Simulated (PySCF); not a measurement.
## `CC(C)C`: ΔSCF against reference XPS values

Measured values to reproduce (core binding energies): C 1s of C1/C3/C4 290.39 eV [1]; C 1s of C2 290.63 eV [1]. Sources and the comparison follow the method.

Compound: C₄H₁₀.
Numbering: `[CH3:1][CH:2]([CH3:3])[CH3:4]`

Cartesian coordinates in Å at the PBE0-D3(BJ)/def2-TZVP level; atoms count from 1:
```xyz
14
C4H10 angstrom
C     -0.0901    1.3998   -0.5022
C      0.0804    0.0849    0.2444
C      1.2516   -0.7097   -0.3146
C     -1.2011   -0.7341    0.2033
H      0.8130    2.0126   -0.4425
H     -0.2978    1.2163   -1.5614
H     -0.9207    1.9837   -0.0974
H      0.3004    0.3178    1.2941
H      2.1797   -0.1336   -0.2756
H      1.0700   -0.9771   -1.3606
H      1.4070   -1.6371    0.2427
H     -1.0964   -1.6680    0.7612
H     -2.0424   -0.1804    0.6278
H     -1.4597   -0.9913   -0.8292
```

Theory: PySCF, delta-SCF UKS SCAN, pcX-3 on the ionised atom, pcseg-2 elsewhere, spin-free X2C. These are vertical core ionisation energies against the vacuum level, from separate self-consistent calculations with and without the core hole.

| atom | environment | level | this calculation (eV) | reference (eV) | difference (eV) | source |
| --- | --- | --- | --- | --- | --- | --- |
| C1/C3/C4 | methyl carbon | C 1s | 290.28 | 290.39 | -0.11 | [1] |
| C2 | sp3 CH carbon | C 1s | 290.47 | 290.63 | -0.16 | [1] |

[1] measured, gas; Wang, Chong, Molecules 2025, 30, 2887 (The role of exchange energy in modeling core-electron binding energies of strongly polar bonds) Note: vertical.

Problem. How well does this level of theory reproduce the measurements here?

Solution. Over the 2 different measured values (2 distinct lines) the mean signed difference is -0.13 eV, the mean unsigned one 0.13 eV and the largest 0.16 eV. The calculation is vertical and has no vibrational structure, and measured positions depend on the energy calibration.

The 2 C 1s values lie within 0.19 eV of each other; Gaussian lines of 0.5 eV full width would blend them into one maximum.

Atoms equivalent by their bonding share one computed value, that of the first of them. Geometry: PBE0-D3(BJ)/def2-TZVP; no solvent, vibrations or thermal averaging.

On an Intel Xeon at 2.50 GHz with 2 threads, no GPU, shared host with 64 logical CPUs at a one-minute load of 57, this took 83 s wall, 2.8 min CPU and 1.4 GiB of memory at its peak.
